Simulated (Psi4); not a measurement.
# A workflow on H2O2 (hydrogen peroxide)

We compute a structure relaxation (singlet H2O2, PBE0/6-31G**), then a single-point energy (doublet [H2O2]+, UPBE0/6-31G**), then a structure relaxation (doublet [H2O2]+, UPBE0/6-31G**), then a single-point energy (singlet H2O2, PBE0/6-31G**) of H2O2. 

The results are computed with Psi4 1.11.

**The experiment to reproduce.**

NIST CCCBDB quotes, for the gas: adiabatic ionisation energy 10.58 eV.

The results are compared with them further down.

### Step 1. The structure to begin with

H2O2 has 4 atoms, charge 0, and is taken as a singlet. SMILES: `OO`. The shape is that of a PBE0-D4/def2-TZVP (4 decimals) optimisation. The run starts from this shape.

Bond lengths: O1–O2 1.426 Å, O1–H3 0.965 Å, O2–H4 0.965 Å. Angles: O1–O2–H4 101.1°, O2–O1–H3 101.1°.

### Step 2. A structure relaxation at PBE0/6-31G(d,p) (density fitting, Cartesian functions) (run 1)

h2o2.sdf reads:

```

     RDKit          3D

  4  3  0  0  0  0  0  0  0  0999 V2000
   -0.4868   -0.5811    0.0306 O   0  0  0  0  0  0  0  0  0  0  0  0
    0.0483    0.7284    0.2069 O   0  0  0  0  0  0  0  0  0  0  0  0
    0.1864   -1.1170    0.4674 H   0  0  0  0  0  0  0  0  0  0  0  0
    0.2521    0.9698   -0.7049 H   0  0  0  0  0  0  0  0  0  0  0  0
  2  1  1  0
  3  1  1  0
  4  2  1  0
M  END
$$$$
```

run.py reads:

```python
import psi4
from rdkit import Chem

psi4.set_memory(1600000000)
psi4.set_num_threads(1)
psi4.set_output_file('run.log', False)

rd = Chem.SDMolSupplier('h2o2.sdf', removeHs=False, sanitize=False)[0]
xyz = rd.GetConformer().GetPositions()
atoms = '\n'.join(f'{a.GetSymbol()} {x:.4f} {y:.4f} {z:.4f}' for a, (x, y, z) in zip(rd.GetAtoms(), xyz))
molecule = psi4.geometry('0 1\n' + atoms + '')

psi4.set_options(dict(basis='6-31G**'))

energy_value, wavefunction = psi4.optimize('pbe0', return_wfn=True)
print(f'total energy {energy_value:.8f} hartree = {energy_value * 27.211386:.5f} eV')
print(molecule.to_string(dtype='xyz', units='Angstrom'))
for k, v in sorted(psi4.core.scalar_variables().items()):
    print(f'{k:45s} {v:18.10f}')
```

The run is started by

```sh
python run.py
```

run.log:

```text
[...]
  Running in c1 symmetry.
[...]
  Nuclear repulsion =   37.283118773714371
[...]
  Multiplicity = 1
[...]
  Nalpha       = 9
  Nbeta        = 9
[...]
    Number of basis functions: 40
[...]
   @DF-RKS iter   0:  -151.38136982257947   -1.51381e+02   6.82551e-04
[...]
   @DF-RKS iter   7:  -151.38377966688867   -4.83169e-13   2.41555e-09 DIIS
[...]
  @DF-RKS Final Energy:  -151.38377966688867
   => Energetics <=
    Nuclear Repulsion Energy =             37.1687671347193458
    One-Electron Energy =                -282.1242061128508567
    Two-Electron Energy =                 107.0021930908451964
    DFT Exchange-Correlation Energy =     -13.4305337796023601
    Empirical Dispersion Energy =           0.0000000000000000
    VV10 Nonlocal Energy =                  0.0000000000000000
    Total Energy =                       -151.3837796668886710
[...]
 Multipole Moments:
 ------------------------------------------------------------------------------------
     Multipole            Electronic (a.u.)      Nuclear  (a.u.)        Total (a.u.)
 ------------------------------------------------------------------------------------
 L = 1.  Multiply by 2.5417464519 to convert [e a0] to [Debye]
 Dipole X            :         -0.1380112            0.7483883            0.6103771
 Dipole Y            :          0.0463363           -0.2512614           -0.2049250
 Dipole Z            :          0.0747466           -0.4053223           -0.3305756
 Magnitude           :                                                    0.7237642
[...]
  -Total Gradient:
     Atom            X                  Y                   Z
    ------   -----------------  -----------------  -----------------
       1       -0.000002659182     0.000002545882    -0.000007013915
       2        0.000002939552    -0.000002225777     0.000007149515
       3        0.000004570228     0.000008307653    -0.000000534654
       4       -0.000001763654    -0.000009664229    -0.000001272470
[...]
    Final optimized geometry and variables:
    Molecular point group: c1
    Full point group: C1
    Geometry (in Angstrom), charge = 0, multiplicity = 1:
    O           -0.296772441190    -0.647115199657    -0.081502830198
    O            0.246455605147     0.664008404817     0.108754105119
    H            0.368697057407    -1.179059935945     0.375077674763
    H            0.429867644491     0.910952511001    -0.807575183460
[...]
```

Standard output:

```text
Optimizer: Optimization complete!
total energy -151.38377967 hartree = -4119.36246 eV
4
0 1 H2O2
O                    -0.296772441190    -0.647115199657    -0.081502830198
O                     0.246455605147     0.664008404817     0.108754105119
H                     0.368697057407    -1.179059935945     0.375077674763
H                     0.429867644491     0.910952511001    -0.807575183460

CURRENT ENERGY                                   -151.3837796669
CURRENT REFERENCE ENERGY                         -151.3837796669
DD SOLVATION ENERGY                                 0.0000000000
DFT FUNCTIONAL TOTAL ENERGY                      -151.3837796669
DFT TOTAL ENERGY                                 -151.3837796669
DFT VV10 ENERGY                                     0.0000000000
DFT XC ENERGY                                     -13.4305337796
GRID ELECTRONS ALPHA                                8.9999996442
GRID ELECTRONS BETA                                 8.9999996442
GRID ELECTRONS TOTAL                               17.9999992883
NUCLEAR REPULSION ENERGY                           37.1687671347
ONE-ELECTRON ENERGY                              -282.1242061129
OPTIMIZATION ITERATIONS                             5.0000000000
PCM POLARIZATION ENERGY                             0.0000000000
PE ENERGY                                           0.0000000000
SCF ITERATION ENERGY                             -151.3837796669
SCF ITERATIONS                                      7.0000000000
SCF TOTAL ENERGY                                 -151.3837796669
TWO-ELECTRON ENERGY                               107.0021930908
XC GRID RADIAL POINTS                              75.0000000000
XC GRID SPHERICAL POINTS                          302.0000000000
XC GRID TOTAL POINTS                            87232.0000000000
```

Wall time 39 s (1 thread of Intel Xeon at 2.50GHz (Skylake/Cascade Lake), shared host); peak memory 0.36 GiB.

Step by step:

| step | energy from the first frame kept (eV) | largest force (eV/Å) |
| --- | --- | --- |
| 0 | 0.0000 | 0.2125 |
| 1 | -0.0009 | 0.1199 |
| 2 | -0.0006 | 0.0929 |
| 3 | -0.0012 | 0.0177 |
| 4 | -0.0012 | 0.0005 |

After the run. Bond lengths: O1–O2 1.432 Å, O1–H3 0.967 Å, O2–H4 0.967 Å. Angles: O1–O2–H4 100.4°, O2–O1–H3 100.4°.

### Step 3. The doublet cation: the energy at UPBE0/6-31G(d,p) (density fitting, Cartesian functions) (run 2)

calc.inp reads:

```
memory 1600 mb

molecule m {
  1 2
  O     -0.490031    -0.582193     0.023170
  O      0.053197     0.728930     0.213426
  H      0.175439    -1.114138     0.479750
  H      0.236609     0.975874    -0.702903
  symmetry c1
}

set basis 6-31G**
set reference uks

e = energy('pbe0')
print_variables()
```

The run is started by

```sh
psi4 calc.inp calc.out -n 1
```

calc.out:

```text
[...]
  Running in c1 symmetry.
[...]
  Nuclear repulsion =   37.168779653048936
[...]
  Multiplicity = 2
[...]
  Nalpha       = 9
  Nbeta        = 8
[...]
    Number of basis functions: 40
[...]
   @DF-UKS iter   1:  -150.95512030569319   -1.44310e-02   4.96056e-03 ADIIS/DIIS
[...]
   @DF-UKS iter   9:  -150.97269315744214   -1.04798e-08   1.04290e-07 DIIS
[...]
   @S^2 Observed:                7.533524169E-01
[...]
    Orbital Energies [Eh]
    ---------------------
    Alpha Occupied:
       1A    -19.739354     2A    -19.739247     3A     -1.584532
       4A     -1.343377     5A     -0.959507     6A     -0.908052
       7A     -0.867095     8A     -0.745171     9A     -0.741537
    Alpha Virtual:
      10A     -0.356515    11A     -0.205910    12A     -0.167932
      13A      0.420428    14A      0.439431    15A      0.472556
      16A      0.483094    17A      0.560201    18A      0.608269
      19A      0.659969    20A      0.691330    21A      0.838629
      22A      0.955459    23A      1.035157    24A      1.043879
      25A      1.179154    26A      1.250545    27A      1.589561
[...]
  @DF-UKS Final Energy:  -150.97269315744214
   => Energetics <=
    Nuclear Repulsion Energy =             37.1687796530489365
    One-Electron Energy =                -274.6869625853759089
    Two-Electron Energy =                  99.6339663849686588
    DFT Exchange-Correlation Energy =     -13.0884766100838430
    Empirical Dispersion Energy =           0.0000000000000000
    VV10 Nonlocal Energy =                  0.0000000000000000
    Total Energy =                       -150.9726931574421371
[...]
 Multipole Moments:
 ------------------------------------------------------------------------------------
     Multipole            Electronic (a.u.)      Nuclear  (a.u.)        Total (a.u.)
 ------------------------------------------------------------------------------------
 L = 1.  Multiply by 2.5417464519 to convert [e a0] to [Debye]
 Dipole X            :         -0.0805569            0.7483887            0.6678318
 Dipole Y            :          0.0270460           -0.2512617           -0.2242157
 Dipole Z            :          0.0436297           -0.4053225           -0.3616927
 Magnitude           :                                                    0.7918924
[...]
```

It took 15 s on 1 thread of Intel Xeon at 2.50GHz (Skylake/Cascade Lake), shared host; peak memory 0.29 GiB.

### Step 4. The doublet cation: a structure relaxation at UPBE0/6-31G(d,p) (density fitting, Cartesian functions) (run 3)

job.py reads:

```python
import psi4

psi4.set_memory('1600 MB')
psi4.set_num_threads(1)
psi4.set_output_file('run.log', False)

m = psi4.geometry("""
1 2
O
O 1 1.4319
H 1 0.966582 2 100.36755
H 2 0.966582 1 100.36735 3 116.07956
symmetry c1
""")

psi4.set_options({
    'basis': '6-31G**',
    'reference': 'uks',
})

energy_value = psi4.optimize('pbe0')
print(f'pbe0 energy: {energy_value:.10f} Eh')
m.save_xyz_file('final.xyz', False)
for k, v in sorted(psi4.core.scalar_variables().items()):
    print(f'{k:45s} {v:18.10f}')
```

The run is started by

```sh
python job.py
```

run.log:

```text
[...]
  Running in c1 symmetry.
[...]
  Nuclear repulsion =   37.168778282841565
[...]
  Multiplicity = 2
[...]
  Nalpha       = 9
  Nbeta        = 8
[...]
    Number of basis functions: 40
[...]
WARNING  [psi4.optking.history:302] 	Change in internal coordinate of 5.68e-01 exceeds limit of 5.00e-01.
WARNING  [psi4.optking.history:307] 	Skipping Hessian update for step 2.
INFO     [psi4.optking.history:318] 	Steps to be used in Hessian update:  1
[...]
   @DF-UKS iter   0:  -150.93969828174025   -1.50940e+02   7.70009e-03
[...]
   @DF-UKS iter   8:  -151.01347297143846   -3.69482e-13   2.11569e-09 DIIS
[...]
   @S^2 Observed:                7.535440871E-01
[...]
  @DF-UKS Final Energy:  -151.01347297143846
   => Energetics <=
    Nuclear Repulsion Energy =             39.4316593977041450
    One-Electron Energy =                -279.1424369306352560
    Two-Electron Energy =                 101.8286604306062486
    DFT Exchange-Correlation Energy =     -13.1313558691135963
    Empirical Dispersion Energy =           0.0000000000000000
    VV10 Nonlocal Energy =                  0.0000000000000000
    Total Energy =                       -151.0134729714384605
[...]
 Multipole Moments:
 ------------------------------------------------------------------------------------
     Multipole            Electronic (a.u.)      Nuclear  (a.u.)        Total (a.u.)
 ------------------------------------------------------------------------------------
 L = 1.  Multiply by 2.5417464519 to convert [e a0] to [Debye]
 Dipole X            :         -0.0000566            0.0005536            0.0004970
 Dipole Y            :         -0.0000000            0.0000002            0.0000002
 Dipole Z            :          0.0000000           -0.0000000           -0.0000000
 Magnitude           :                                                    0.0004970
[...]
  -Total Gradient:
     Atom            X                  Y                   Z
    ------   -----------------  -----------------  -----------------
       1       -0.000016698752     0.000099967906     0.000059531155
       2       -0.000016635001    -0.000099969979    -0.000059533929
       3        0.000016687882    -0.000031284767    -0.000032226420
       4        0.000016671297     0.000031286848     0.000032229194
[...]
    Final optimized geometry and variables:
    Molecular point group: c1
    Full point group: C1
    Geometry (in Angstrom), charge = 1, multiplicity = 2:
    O
    O             1    1.298207
    H             1    0.995883      2  104.573373
    H             2    0.995883      1  104.573373      3 -179.962672
[...]
```

Standard output:

```text
Optimizer: Optimization complete!
pbe0 energy: -151.0134729714 Eh
CURRENT ENERGY                                   -151.0134729714
CURRENT REFERENCE ENERGY                         -151.0134729714
DD SOLVATION ENERGY                                 0.0000000000
DFT FUNCTIONAL TOTAL ENERGY                      -151.0134729714
DFT TOTAL ENERGY                                 -151.0134729714
DFT VV10 ENERGY                                     0.0000000000
DFT XC ENERGY                                     -13.1313558691
GRID ELECTRONS ALPHA                                8.9999998305
GRID ELECTRONS BETA                                 7.9999999329
GRID ELECTRONS TOTAL                               16.9999997634
NUCLEAR REPULSION ENERGY                           39.4316593977
ONE-ELECTRON ENERGY                              -279.1424369306
OPTIMIZATION ITERATIONS                             8.0000000000
PCM POLARIZATION ENERGY                             0.0000000000
PE ENERGY                                           0.0000000000
SCF ITERATION ENERGY                             -151.0134729714
SCF ITERATIONS                                      8.0000000000
SCF TOTAL ENERGY                                 -151.0134729714
TWO-ELECTRON ENERGY                               101.8286604306
XC GRID RADIAL POINTS                              75.0000000000
XC GRID SPHERICAL POINTS                          302.0000000000
XC GRID TOTAL POINTS                            87274.0000000000
```

Wall time 82 s (1 thread of Intel Xeon at 2.50GHz (Skylake/Cascade Lake), shared host); peak memory 0.33 GiB.

Steps, from the record of the run:

```csv
step,energy from the first frame kept (eV),largest force (eV/Å)
0,0.0000,4.6406
1,-0.7760,2.4433
2,-1.1031,0.5083
3,-0.8466,3.9628
4,-1.0933,0.3988
5,-1.1095,0.1180
6,-1.1097,0.0164
7,-1.1097,0.0060
```

After the run. Bond lengths: O1–O2 1.298 Å, O1–H3 0.996 Å, O2–H4 0.996 Å. Angles: O1–O2–H4 104.6°, O2–O1–H3 104.6°.

### Step 5. A single-point energy at PBE0/6-31G(d,p) (density fitting, Cartesian functions) (run 4)

h2o2.sdf reads:

```

     RDKit          3D

  4  3  0  0  0  0  0  0  0  0999 V2000
   -0.4395   -0.5294    0.0184 O   0  0  0  0  0  0  0  0  0  0  0  0
    0.0530    0.6593    0.1909 O   0  0  0  0  0  0  0  0  0  0  0  0
    0.2069   -1.1367    0.4714 H   0  0  0  0  0  0  0  0  0  0  0  0
   -0.5937    1.2666   -0.2615 H   0  0  0  0  0  0  0  0  0  0  0  0
  2  1  1  0
  3  1  1  0
  4  2  1  0
M  END
$$$$
```

run.py reads:

```python
import psi4
from rdkit import Chem

psi4.set_memory('1600 MB')
psi4.set_num_threads(1)
psi4.core.set_output_file('output.dat', False)

rd = Chem.SDMolSupplier('h2o2.sdf', removeHs=False, sanitize=False)[0]
xyz = rd.GetConformer().GetPositions()
atoms = '\n'.join(f'{a.GetSymbol()} {x:.4f} {y:.4f} {z:.4f}' for a, (x, y, z) in zip(rd.GetAtoms(), xyz))
m = psi4.geometry('0 1\n' + atoms + '')

psi4.set_options({
    'basis': '6-31G**',
})

e_tot = psi4.energy("pbe0", molecule=m)
print(f'pbe0 energy: {e_tot:.10f} Eh')
for k, v in sorted(psi4.core.scalar_variables().items()):
    print(f'{k:45s} {v:18.10f}')
```

The run is started by

```sh
python run.py
```

output.dat:

```text
[...]
  Running in c1 symmetry.
[...]
  Nuclear repulsion =   39.431767279047854
[...]
  Multiplicity = 1
[...]
  Nalpha       = 9
  Nbeta        = 9
[...]
    Number of basis functions: 40
[...]
   @DF-RKS iter   1:  -151.28361391237792   -1.60956e-01   1.13826e-02 DIIS/ADIIS
[...]
   @DF-RKS iter   7:  -151.36465387464560   -7.97371e-10   4.07761e-07 DIIS
[...]
    Orbital Energies [Eh]
    ---------------------
    Doubly Occupied:
       1A    -19.262452     2A    -19.262308     3A     -1.205012
       4A     -0.879999     5A     -0.552033     6A     -0.528149
       7A     -0.437363     8A     -0.337071     9A     -0.221239
[...]
  @DF-RKS Final Energy:  -151.36465387464560
   => Energetics <=
    Nuclear Repulsion Energy =             39.4317672790478539
    One-Electron Energy =                -286.6174780035802314
    Two-Electron Energy =                 109.2930515679401253
    DFT Exchange-Correlation Energy =     -13.4719947180533257
    Empirical Dispersion Energy =           0.0000000000000000
    VV10 Nonlocal Energy =                  0.0000000000000000
    Total Energy =                       -151.3646538746455974
[...]
 Multipole Moments:
 ------------------------------------------------------------------------------------
     Multipole            Electronic (a.u.)      Nuclear  (a.u.)        Total (a.u.)
 ------------------------------------------------------------------------------------
 L = 1.  Multiply by 2.5417464519 to convert [e a0] to [Debye]
 Dipole X            :          0.0000195           -0.0002645           -0.0002450
 Dipole Y            :          0.0000161            0.0000000            0.0000161
 Dipole Z            :         -0.0001086            0.0005290            0.0004204
 Magnitude           :                                                    0.0004868
[...]
```

The script printed:

```text
pbe0 energy: -151.3646538746 Eh
CURRENT ENERGY                                   -151.3646538746
CURRENT REFERENCE ENERGY                         -151.3646538746
DD SOLVATION ENERGY                                 0.0000000000
DFT FUNCTIONAL TOTAL ENERGY                      -151.3646538746
DFT TOTAL ENERGY                                 -151.3646538746
DFT VV10 ENERGY                                     0.0000000000
DFT XC ENERGY                                     -13.4719947181
GRID ELECTRONS ALPHA                                8.9999998256
GRID ELECTRONS BETA                                 8.9999998256
GRID ELECTRONS TOTAL                               17.9999996512
NUCLEAR REPULSION ENERGY                           39.4317672790
ONE-ELECTRON ENERGY                              -286.6174780036
PCM POLARIZATION ENERGY                             0.0000000000
PE ENERGY                                           0.0000000000
SCF ITERATION ENERGY                             -151.3646538746
SCF ITERATIONS                                      7.0000000000
SCF TOTAL ENERGY                                 -151.3646538746
TWO-ELECTRON ENERGY                               109.2930515679
XC GRID RADIAL POINTS                              75.0000000000
XC GRID SPHERICAL POINTS                          302.0000000000
XC GRID TOTAL POINTS                            87274.0000000000
```

Wall time 10 s (1 thread of Intel Xeon at 2.50GHz (Skylake/Cascade Lake), shared host); peak memory 0.33 GiB.

### Step 6. Outcome

```
                                                               quantity          value
                           run 1, PBE0/6-31G**: total energy at the end  -151.38378 Eh
                                     run 1, PBE0/6-31G**: dipole moment         1.84 D
                                       run 1, PBE0/6-31G**: HOMO energy       -7.64 eV
                                       run 1, PBE0/6-31G**: LUMO energy        1.45 eV
                                     run 1, PBE0/6-31G**: HOMO–LUMO gap        9.09 eV
                                    doublet cation, run 2: total energy  -150.97269 Eh
              doublet cation, run 2: HOMO energy (highest over α and β)      -19.02 eV
               doublet cation, run 2: LUMO energy (lowest over α and β)      -14.74 eV
                                            doublet cation, run 2: ⟨S²⟩          0.753
                         doublet cation, run 3: total energy at the end  -151.01347 Eh
              doublet cation, run 3: HOMO energy (highest over α and β)      -18.78 eV
               doublet cation, run 3: LUMO energy (lowest over α and β)      -13.10 eV
                                            doublet cation, run 3: ⟨S²⟩          0.754
                                      run 4, PBE0/6-31G**: total energy  -151.36465 Eh
                                     run 4, PBE0/6-31G**: dipole moment         0.00 D
                                       run 4, PBE0/6-31G**: HOMO energy       -6.02 eV
                                       run 4, PBE0/6-31G**: LUMO energy        2.46 eV
                                     run 4, PBE0/6-31G**: HOMO–LUMO gap        8.48 eV
adiabatic ionisation energy (to the doublet cation, no zero-point term)      10.077 eV
```

The adiabatic ionisation energy (to the doublet cation, no zero-point term) is 10.08 eV (232 kcal/mol). The measured adiabatic value is 10.58 eV (NIST CCCBDB), which includes the change in zero-point energy. The optimisation (run 1, PBE0/6-31G**) took 5 steps and changed the energy by -0.001 eV. The optimisation (doublet cation, run 3) took 8 steps and changed the energy by -1.110 eV.
